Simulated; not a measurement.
BAs (zinc blende): measured values beside static-lattice DFT from the program (plane waves, PAW), each functional on its own relaxed cell.

Basis and source of the measured values:
- a, V: room temperature; as given in M J Lucero, T M Henderson, G E Scuseria, Journal of Physics Condensed Matter (2012), arXiv:1111.4515
- B₀: temperature not stated; as given in PMC11618452 (zinc blende boron arsenide), quoting Tian et al.
- gap: indirect, absorption edge; room temperature; sources disagree; as given in Joon Sang Kang, Man Li, Huan Wu et al., Applied Physics Letters (2019), arXiv:1911.11281
- C11, C12: room temperature; as given in Joon Sang Kang, Man Li, Huan Wu et al., Applied Physics Letters (2019), arXiv:1911.11281
- C44: room temperature; sources disagree; as given in Joon Sang Kang, Man Li, Huan Wu et al., Applied Physics Letters (2019), arXiv:1911.11281

| quantity | measured | HSE06 | LDA | PBE | r²SCAN |
|---|---|---|---|---|---|
| a (Å) | 4.777 | 4.771 | 4.732 | 4.809 | 4.782 |
| V (Å³/atom) | 13.63 | 13.58 | 13.24 | 13.90 | 13.67 |
| B₀ (GPa) | 142 | 146 | 147 | 131 | 141 |
| gap (eV) | 1.82 | 1.82 | 1.11 | 1.20 | 1.37 |
| C11 (GPa) | 285 | – | 290 | – | 290 |
| C12 (GPa) | 79.5 | – | 75.8 | – | 66.8 |
| C44 (GPa) | 149 | – | 156 | – | 158 |
| gap with spin–orbit coupling (eV) | 1.82 | 1.75 | – | 1.14 | 1.31 |

Where the basis is not the static lattice, differences also hold thermal and zero-point effects, which the calculations leave out.

All cells were relaxed under the symmetry of their starts (and spin orders); stability against distortions was not tested throughout. Scalar-relativistic: spin–orbit coupling is off unless named, which matters more the heavier the elements.

Potentials: the earlier of the program's two PAW sets. The files were generated under PBE; for other functionals the program regenerates the frozen cores, and for LDA and PBEsol the local potential too.

The program is a plane-wave DFT code.
